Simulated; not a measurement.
ScIr$_{2}$ (cubic Laves (MgCu2 type), Fd-3m), plane-wave PAW PBE, all energies at zero smearing, with the estimated change up to a 700 eV cutoff added, with one set of potentials and settings (totals compare only within such a set). Cell of 6 atoms (2 Sc, 4 Ir): -52017.325 eV.

```tsv
element	reference phase	E (eV/atom)
Sc	P6_3/mmc, 2 atoms in the cell	-2135.8097
Ir	Fm-3m, 1 atoms in the cell	-11935.3137
```

Formation energy per atom, worked out: (-52017.325 − 2×(-2135.8097) − 4×(-11935.3137))/6 = -0.742 eV/atom (-72 kJ per mol of atoms), at 0 K, without zero-point energy or fitted corrections.

Measured, for comparison: ΔH_f (eV/atom) -0.69 [room temperature; 298 K; as given in Amanda Wang, Ryan Kingsbury, Matthew McDermott et al., Scientific Reports (2021), doi:10.1038/s41598-021-94550-5] against -0.74. The calculation is for a static lattice.

The first step of the workflow began from a Materials Project structure, measured or hypothetical; the Crystallography Open Database files this formula in space group No. 227, but the cells were not matched. Whether it is the stable phase at ambient conditions was not checked. The cell was relaxed with PBE under the symmetry of its start; of distortions, only those at the zone centre were tested, and some modes there are weakly imaginary. The run is not spin-polarised. The references are the lowest solids computed at this level, not always the standard phases. Scalar-relativistic: spin–orbit coupling is off unless named, which matters more the heavier the elements.

Potentials: the later of the program's two PAW sets.
